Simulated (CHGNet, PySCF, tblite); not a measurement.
# Ladder of methods for the equilibrium lattice constant a of zinc-blende GaP

Reference value: 5.439 Å (measured, static lattice: zero-point anharmonic expansion removed; as tabulated in Mejia-Rodriguez and Trickey (2018), arXiv:1807.09216).

Which of these levels comes closest to the reference?
A) MP2 (PySCF)
B) GFN2-xTB (tblite)
C) CHGNet-r²SCAN
D) GFN1-xTB (tblite)

C, CHGNet-r²SCAN

```json
[
 {"level (code)": "GFN1-xTB (tblite)", "value (Å)": "5.658", "error (%)": "+4.03"},
 {"level (code)": "GFN2-xTB (tblite)", "value (Å)": "5.687", "error (%)": "+4.56"},
 {"level (code)": "CHGNet-r²SCAN", "value (Å)": "5.458", "error (%)": "+0.35"},
 {"level (code)": "MP2 (PySCF)", "value (Å)": "5.493 ± 0.02", "error (%)": "+0.99"}
]
```

Of the ranked levels CHGNet-r²SCAN (+0.35 %) comes nearest. Farthest off among them: GFN2-xTB (+4.56 %). Within 2 %: CHGNet-r²SCAN, MP2. All 4 levels lie above the reference.

A ± on a computed value is a rough bar: the spread of its extrapolation, a floor set from checks against published values, or a statistical error. GFN1-xTB, GFN2-xTB: the method was fitted mainly to molecules. GFN1-xTB: the gap of the solid is closed in this run. GFN1-xTB, GFN2-xTB: the run uses a supercell at the zone centre in place of a k mesh.

Machine-learned potentials (CHGNet-r²SCAN) are trained on DFT data: a solid inside that data is no test of them.

Differences are worked out from the printed values.
